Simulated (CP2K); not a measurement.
**A workflow on C5H12S (tert-amyl mercaptan)**

Aim: a structure relaxation (AM1), then a short trajectory (AM1) of C5H12S (tert-amyl mercaptan). 

The calculation is run with CP2K 2026.2.

**The experiment to reproduce.**

CRC Handbook of Chemistry and Physics quotes, for the gas at 298.15 K: heat of formation -30.4 kcal/mol.

How close the calculation comes is told below.

## (1) Starting point

C5H12S has 18 atoms, charge 0, and is taken as a singlet. SMILES: `CCC(C)(C)S`. The coordinates come from a GFN2-xTB relaxation. This is one conformer, not always the lowest. The run starts from this shape.

Some bond lengths: C1–C2 1.524 Å, C2–C3 1.533 Å, C3–C4 1.526 Å, C3–C5 1.522 Å, C3–S6 1.857 Å, C1–H7 1.088 Å, C1–H8 1.087 Å, C1–H9 1.087 Å, C2–H10 1.094 Å, C2–H11 1.093 Å, C4–H12 1.088 Å, C4–H13 1.089 Å, C4–H14 1.088 Å, C5–H15 1.088 Å, C5–H16 1.088 Å, C5–H17 1.089 Å. Some angles: C1–C2–C3 115.7°, C2–C3–C4 109.5°, C2–C3–C5 112.9°, C2–C3–S6 109.9°, C4–C3–C5 110.1°, C4–C3–S6 105.3°, C5–C3–S6 108.8°, C1–C2–H10 108.9°, C1–C2–H11 108.7°, C3–C2–H10 107.6°.

## (2) A structure relaxation at AM1 (run 1)

Contents of job.inp:

```
&FORCE_EVAL
    METHOD QS
    &DFT
        CHARGE 0
        MULTIPLICITY 1
        &QS
            METHOD AM1
            EPS_DEFAULT 1.0E-10
            &SE
                &COULOMB
                    CUTOFF [angstrom] 50
                    RC_RANGE [angstrom] 0
                &END COULOMB
                &EXCHANGE
                    CUTOFF [angstrom] 50
                    RC_RANGE [angstrom] 0
                &END EXCHANGE
            &END SE
        &END QS
        &POISSON
            PERIODIC NONE
            POISSON_SOLVER ANALYTIC
        &END POISSON
        &SCF
            SCF_GUESS ATOMIC
            EPS_SCF 1.0E-06
            MAX_SCF 100
            ADDED_MOS 2
            &DIAGONALIZATION
                ALGORITHM STANDARD
            &END DIAGONALIZATION
            &MIXING
                METHOD DIRECT_P_MIXING
                ALPHA 0.4
            &END MIXING
        &END SCF
        &PRINT
            &MOMENTS
                PERIODIC F
                REFERENCE COM
                MAX_MOMENT 1
            &END MOMENTS
            &MULLIKEN OFF
            &END MULLIKEN
            &HIRSHFELD OFF
            &END HIRSHFELD
        &END PRINT
    &END DFT
    &SUBSYS
        &CELL
            ABC [angstrom] 12.3 11.9 13.1
            PERIODIC NONE
        &END CELL
        &COORD
            C     -0.423060     0.746740    -1.869720
            C      0.506960    -0.081480    -0.990880
            C      0.010530    -0.351340     0.434380
            C      1.042920    -1.190780     1.182490
            C     -0.287760     0.924270     1.210110
            S     -1.525190    -1.394860     0.382400
            H     -1.391590     0.262490    -1.975240
            H      0.010700     0.847300    -2.861830
            H     -0.569380     1.744930    -1.464300
            H      1.471160     0.429080    -0.914110
            H      0.680620    -1.045200    -1.475500
            H      0.684600    -1.432760     2.180780
            H      1.979100    -0.642190     1.271420
            H      1.233390    -2.121870     0.652850
            H     -1.079520     1.502910     0.739690
            H     -0.600630     0.681060     2.223450
            H      0.608020     1.541310     1.262800
            H     -2.350870    -0.419630     0.011200
        &END COORD
        &TOPOLOGY
            &CENTER_COORDINATES
            &END CENTER_COORDINATES
        &END TOPOLOGY
    &END SUBSYS
&END FORCE_EVAL
&MOTION
    &GEO_OPT
        OPTIMIZER BFGS
        MAX_ITER 100
        MAX_FORCE 4.5E-04
        RMS_FORCE 3.0E-04
    &END GEO_OPT
    &PRINT
        &TRAJECTORY
            &EACH
                GEO_OPT 1
            &END EACH
        &END TRAJECTORY
        &FORCES ON
            &EACH
                GEO_OPT 1
            &END EACH
        &END FORCES
        &RESTART OFF
        &END RESTART
        &RESTART_HISTORY OFF
        &END RESTART_HISTORY
    &END PRINT
&END MOTION
&GLOBAL
    PROJECT job
    RUN_TYPE GEO_OPT
    PRINT_LEVEL LOW
&END GLOBAL
```

Run with:

```sh
OMP_NUM_THREADS=1 cp2k.psmp job.inp > job.out
```

The log of the run:

```text
CP2K| version string:                                       CP2K version 2026.2
 CP2K| Input file name                                                   job.inp

 GLOBAL| Basis set file name                                           BASIS_SET
 GLOBAL| Potential file name                                           POTENTIAL
 GLOBAL| Coordinate file name                                      __STD_INPUT__
 GLOBAL| Method name                                                        CP2K
 GLOBAL| Project name                                                        job
 GLOBAL| Run type                                                        GEO_OPT
 GLOBAL| FFT library                                                       FFTW3
 GLOBAL| Diagonalization library                                       ScaLAPACK
 GLOBAL| Global print level                                                  LOW
 GLOBAL| Total number of message passing processes                             1
 GLOBAL| Number of threads for this process                                    1
 GLOBAL| CPU model name                                                  UNKNOWN

 GENERATE|  Preliminary Number of Bonds generated:                             0
 GENERATE|  Achieved consistency in connectivity generation.

                                   2008 - 2015

 SEMIEMPIRICAL|                             Coulomb Integral cutoff/taper values
 SEMIEMPIRICAL| Cutoff [a.u.]                                             94.486
 SEMIEMPIRICAL| Taper  [a.u.]                                             94.486
 SEMIEMPIRICAL| Range  [a.u.]                                              0.000

 SEMIEMPIRICAL|                            Exchange Integral cutoff/taper values
 SEMIEMPIRICAL| Cutoff [a.u.]                                             94.486
 SEMIEMPIRICAL| Taper  [a.u.]                                             94.486
 SEMIEMPIRICAL| Range  [a.u.]                                              0.000

 TOTAL NUMBERS AND MAXIMUM NUMBERS

  Total number of            - Atomic kinds:                                   3
                             - Atoms:                                         18
                             - Shell sets:                                    24
                             - Shells:                                        24
                             - Primitive Cartesian functions:                144
                             - Cartesian basis functions:                     36
                             - Spherical basis functions:                     36

  Maximum angular momentum of the orbital basis functions:                     1

 SCF PARAMETERS         Density guess:                                    ATOMIC
                        --------------------------------------------------------
                        max_scf:                                             100
                        max_scf_history:                                       0
                        max_diis:                                              4
                        --------------------------------------------------------
                        eps_scf:                                        1.00E-06
                        eps_scf_history:                                0.00E+00
                        eps_diis:                                       1.00E-01
                        eps_eigval:                                     1.00E-05
                        --------------------------------------------------------
                        level_shift [a.u.]:                             0.000000
                        added MOs                                         2    0
                        --------------------------------------------------------
                        Mixing method:                           DIRECT_P_MIXING
                        --------------------------------------------------------
                        No outer SCF

 BFGS| Use rational function optimization for step estimation:                NO
 BFGS| Use model Hessian for initial guess:                                  YES
 BFGS| Restart Hessian:                                                       NO
 BFGS| Trust radius:                                                       0.472

 *******************************************************************************
 ***                     STARTING GEOMETRY OPTIMIZATION                      ***
 ***                                   BFGS                                  ***
 *******************************************************************************

 Extrapolation method: initial_guess

 Number of electrons:                                                         38
 Number of occupied orbitals:                                                 19
 Number of molecular orbitals:                                                21

 Number of orbital functions:                                                 36
 Number of independent orbital functions:                                     36

 SCF WAVEFUNCTION OPTIMIZATION

[... 84 lines left out ...]
  Heat of formation [kcal/mol]:                               -22.83028716294964
[... 53 lines left out ...]
  Step     Update method      Time    Convergence         Total energy    Change
[... 53 lines left out ...]
 OPT| Maximum gradient is converged                                           NO
[... 71 lines left out ...]
 OPT| Convergence limit for RMS step size                           0.0015000000
[... 62 lines left out ...]
 OPT| Total energy [hartree]                                      -36.7723939711
[... 66 lines left out ...]
 SE_DIPOLE| Moment [a.u.]          -0.31115417      -0.67640561       0.11353312
[... 69 lines left out ...]
  Total energy [eV]:                                        -1000.63061021040733
[... 37 lines left out ...]
 OPT| RMS gradient is converged                                               NO
[... 70 lines left out ...]
 OPT| Convergence limit for maximum gradient                        0.0004500000
[... 68 lines left out ...]
 OPT| Maximum step size is converged                                          NO
[... 57 lines left out ...]
 SE_DIPOLE| Derivative [a.u.]       0.00000000       0.00000000       0.00000000
[... 72 lines left out ...]
 SE_DIPOLE| Dipole type                                             non-periodic
[... 63 lines left out ...]
  *** SCF run converged in     9 steps ***
[... 43 lines left out ...]
 OPT| Convergence limit for RMS gradient                            0.0003000000
[... 67 lines left out ...]
 OPT| RMS step size is converged                                              NO
[... 71 lines left out ...]
 OPT| Convergence limit for maximum step size                       0.0030000000
[... 58 lines left out ...]
 SE_DIPOLE| Moment [Debye]         -0.78827070      -1.71703787       0.34581246
[... 71 lines left out ...]
  Heat of formation [kcal/mol]:                               -23.54266888933772
[... 53 lines left out ...]
  Step     Update method      Time    Convergence         Total energy    Change
[... 52 lines left out ...]
 OPT| Maximum gradient is converged                                           NO
[... 70 lines left out ...]
 OPT| Convergence limit for RMS step size                           0.0015000000
[... 71 lines left out ...]
 OPT| Maximum step size is converged                                          NO
[... 55 lines left out ...]
 SE_DIPOLE| Derivative [a.u.]       0.00000000       0.00000000       0.00000000
[... 71 lines left out ...]
 SE_DIPOLE| Dipole type                                             non-periodic
[... 62 lines left out ...]
  *** SCF run converged in     8 steps ***
[... 43 lines left out ...]
 OPT| Convergence limit for RMS gradient                            0.0003000000
[... 69 lines left out ...]
 OPT| RMS step size is converged                                              NO
[... 70 lines left out ...]
 OPT| Convergence limit for maximum step size                       0.0030000000
[... 56 lines left out ...]
 SE_DIPOLE| Moment [Debye]         -0.79803326      -1.69499299       0.51838328
[... 70 lines left out ...]
  Heat of formation [kcal/mol]:                               -23.61371279651550
[... 53 lines left out ...]
  Step     Update method      Time    Convergence         Total energy    Change
[... 50 lines left out ...]
 OPT| Maximum gradient is converged                                          YES
[... 70 lines left out ...]
 OPT| Convergence limit for RMS step size                           0.0015000000
[... 61 lines left out ...]
 OPT| Total energy [hartree]                                      -36.7727134289
[... 64 lines left out ...]
 SE_DIPOLE| Moment [a.u.]          -0.31307751      -0.66788809       0.20111604
[... 69 lines left out ...]
  Total energy [eV]:                                        -1000.63644095129621
[... 37 lines left out ...]
 OPT| RMS gradient is converged                                              YES
[... 69 lines left out ...]
 OPT| Convergence limit for maximum gradient                        0.0004500000
[... 67 lines left out ...]
 OPT| Maximum step size is converged                                          NO
[... 56 lines left out ...]
 SE_DIPOLE| Derivative [a.u.]       0.00000000       0.00000000       0.00000000
[... 71 lines left out ...]
 SE_DIPOLE| Dipole type                                             non-periodic
[... 62 lines left out ...]
  *** SCF run converged in     8 steps ***
[... 6 lines left out ...]
  Total energy [eV]:                                        -1000.63648395319274

  Atomic reference energy [eV]:                               999.61239578592415
  Heat of formation [kcal/mol]:                               -23.61603603647155

 SE_DIPOLE| Dipole type                                             non-periodic
 SE_DIPOLE| Moment [a.u.]          -0.31479072      -0.66462815       0.21146431
 SE_DIPOLE| Moment [Debye]         -0.80011813      -1.68931610       0.53748860
 SE_DIPOLE| Derivative [a.u.]       0.00000000       0.00000000       0.00000000

 ENERGY| Total FORCE_EVAL ( QS ) energy [hartree]            -36.772715758522622

 OPT| **************************************************************************
 OPT| Step number                                                             53
 OPT| Optimization method                                                   BFGS
 OPT| Total energy [hartree]                                      -36.7727157585
 OPT| Effective energy change [hartree]                            -0.0000000986
 OPT| Predicted energy change [hartree]                            -0.0000000774
 OPT| Scaling factor                                                0.0000000000
 OPT| Step size                                                     0.0022420567
 OPT| Trust radius                                                  0.4724315332
 OPT| Decrease in energy                                                     YES
 OPT| Used time [s]                                                        0.018
 OPT|
 OPT| Maximum step size                                             0.0022420567
 OPT| Convergence limit for maximum step size                       0.0030000000
 OPT| Maximum step size is converged                                         YES
 OPT|
 OPT| RMS step size                                                 0.0004801009
 OPT| Convergence limit for RMS step size                           0.0015000000
 OPT| RMS step size is converged                                             YES
 OPT|
 OPT| Maximum gradient                                              0.0000247684
 OPT| Convergence limit for maximum gradient                        0.0004500000
 OPT| Maximum gradient is converged                                          YES
 OPT|
 OPT| RMS gradient                                                  0.0000099219
 OPT| Convergence limit for RMS gradient                            0.0003000000
 OPT| RMS gradient is converged                                              YES
 OPT| **************************************************************************
 OPT| Estimated peak process memory after this step [MiB]                    139

 *******************************************************************************
 ***                    GEOMETRY OPTIMIZATION COMPLETED                      ***
 *******************************************************************************

 write_final_structure: Optimization converged, writing XYZ file gladly:
  job-FINAL-1_53.xyz

 write_final_structure: Optimization converged, writing CIF file gladly:
  job-FINAL-1_53.cif

 write_final_structure: Done!

                    Reevaluating energy at the minimum

 Extrapolation method: ASPC

 Number of electrons:                                                         38
 Number of occupied orbitals:                                                 19
 Number of molecular orbitals:                                                21

 Number of orbital functions:                                                 36
 Number of independent orbital functions:                                     36

 SCF WAVEFUNCTION OPTIMIZATION

  Step     Update method      Time    Convergence         Total energy    Change
  ------------------------------------------------------------------------------
     1 P_Mix/Diag. 0.40E+00    0.0     0.00029545       -36.7727152653 -3.68E+01
     2 P_Mix/Diag. 0.40E+00    0.0     0.00023076       -36.7727153970 -1.32E-07
     3 DIIS/Diag.  0.36E-04    0.0     0.00032253       -36.7727155021 -1.05E-07
     4 DIIS/Diag.  0.40E-05    0.0     0.00000810       -36.7727157582 -2.56E-07
     5 DIIS/Diag.  0.76E-05    0.0     0.00001750       -36.7727157574  7.69E-10
     6 DIIS/Diag.  0.61E-06    0.0     0.00000157       -36.7727157585 -1.10E-09
     7 DIIS/Diag.  0.21E-06    0.0     0.00000043       -36.7727157585 -6.39E-12

  *** SCF run converged in     7 steps ***

  Core-core repulsion energy [eV]:                           3553.09737104713395
  Core Hamiltonian energy [eV]:                             -1522.68475026186002
  Two-electron integral energy [eV]:                        -6062.09820947693061
  Electronic energy [eV]:                                   -4553.73385500032509

  Total energy [eV]:                                        -1000.63648395319149

  Atomic reference energy [eV]:                               999.61239578592415
  Heat of formation [kcal/mol]:                               -23.61603603644480

 SE_DIPOLE| Dipole type                                             non-periodic
 SE_DIPOLE| Moment [a.u.]          -0.31479065      -0.66462814       0.21146396
 SE_DIPOLE| Moment [Debye]         -0.80011794      -1.68931607       0.53748772
 SE_DIPOLE| Derivative [a.u.]       0.00000000       0.00000000       0.00000000

 ENERGY| Total FORCE_EVAL ( QS ) energy [hartree]            -36.772715758522466

 MEMORY| Estimated peak process memory [MiB]                                 139

 -------------------------------------------------------------------------------
 -                                                                             -
 -                                T I M I N G                                  -
 -                                                                             -
 -------------------------------------------------------------------------------
 SUBROUTINE                       CALLS  ASD         SELF TIME        TOTAL TIME
                                MAXIMUM       AVERAGE  MAXIMUM  AVERAGE  MAXIMUM
 CP2K                                 1  1.0    0.002    0.002    1.086    1.086
 cp_geo_opt                           1  2.0    0.000    0.000    1.081    1.081
 geoopt_bfgs                          1  3.0    0.008    0.008    1.081    1.081
 cp_eval_at                          55  4.0    0.006    0.006    1.029    1.029
 qs_forces                           54  5.0    0.003    0.003    1.008    1.008
 qs_energies                         55  6.0    0.002    0.002    0.874    0.874
 scf_env_do_scf                      55  7.0    0.001    0.001    0.753    0.753
 scf_env_do_scf_inner_loop          489  8.0    0.020    0.020    0.751    0.751
 qs_scf_new_mos                     489  9.0    0.003    0.003    0.483    0.483
 calculate_dm_sparse                543 10.0    0.002    0.002    0.294    0.294
 cp_dbcsr_plus_fm_fm_t              543 11.0    0.004    0.004    0.291    0.291
 rebuild_ks_matrix                  543  9.7    0.001    0.001    0.258    0.258
 build_se_fock_matrix               543 10.7    0.004    0.004    0.257    0.257
 dbcsr_multiply_generic             543 12.0    0.013    0.013    0.221    0.221
 qs_ks_update_qs_env                489  9.0    0.002    0.002    0.205    0.205
 -------------------------------------------------------------------------------

 -------------------------------------------------------------------------------
```

Wall time 1.3 s (1 thread of Arm Neoverse V2, shared host).

Steps, from the record of the run:

```
step  energy from the first frame kept (eV)  largest force (eV/Å)
   1                                 0.0000                0.5788
   4                                -0.0253                0.0732
   7                                -0.0292                0.0890
  10                                -0.0302                0.0246
  13                                -0.0306                0.0270
  16                                -0.0311                0.0270
  19                                -0.0315                0.0218
  22                                -0.0320                0.0153
  25                                -0.0323                0.0132
  28                                -0.0327                0.0345
  31                                -0.0331                0.0144
  34                                -0.0333                0.0082
  37                                -0.0335                0.0154
  40                                -0.0338                0.0160
  43                                -0.0340                0.0100
  46                                -0.0340                0.0048
  49                                -0.0340                0.0058
  52                                -0.0341                0.0028
  54                                -0.0341                0.0016
```

After the run. Some bond lengths: C1–C2 1.507 Å, C2–C3 1.521 Å, C3–C4 1.517 Å, C3–C5 1.511 Å, C3–S6 1.802 Å, C1–H7 1.117 Å, C1–H8 1.118 Å, C1–H9 1.117 Å, C2–H10 1.124 Å, C2–H11 1.123 Å, C4–H12 1.117 Å, C4–H13 1.117 Å, C4–H14 1.117 Å, C5–H15 1.117 Å, C5–H16 1.117 Å, C5–H17 1.118 Å. Some angles: C1–C2–C3 114.6°, C2–C3–C4 109.6°, C2–C3–C5 111.9°, C2–C3–S6 111.5°, C4–C3–C5 110.4°, C4–C3–S6 102.9°, C5–C3–S6 110.2°, C1–C2–H10 108.8°, C1–C2–H11 109.4°, C3–C2–H10 108.2°.

(Continued in part 2 of 2.)
